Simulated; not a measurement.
In r²SCAN in a plane-wave PAW code, TiRu in the CsCl type structure (Pm-3m) relaxes to a = 3.066 Å. Against the elements it lies at -81 kJ/mol of atoms, with no fitted shifts.

Electronic character: metallic (no gap).

Measured, for comparison: ΔH_f (eV/atom) -0.80 [room temperature; 298 K; as given in Amanda Wang, Ryan Kingsbury, Matthew McDermott et al., Scientific Reports (2021), doi:10.1038/s41598-021-94550-5] against -0.84. The calculation is for a static lattice.

The first step of the workflow began from a Materials Project structure, measured or hypothetical; the Crystallography Open Database files this formula in space group No. 221, but the cells were not matched. Whether it is the stable phase at ambient conditions was not checked. The cell was relaxed with r²SCAN under the symmetry of its start; whether a distortion lowers the energy is not shown. The run is not spin-polarised. The references are the lowest solids computed at this level, not always the standard phases. Scalar-relativistic: spin–orbit coupling is off unless named, which matters more the heavier the elements.

Potentials: the later of the program's two PAW sets.
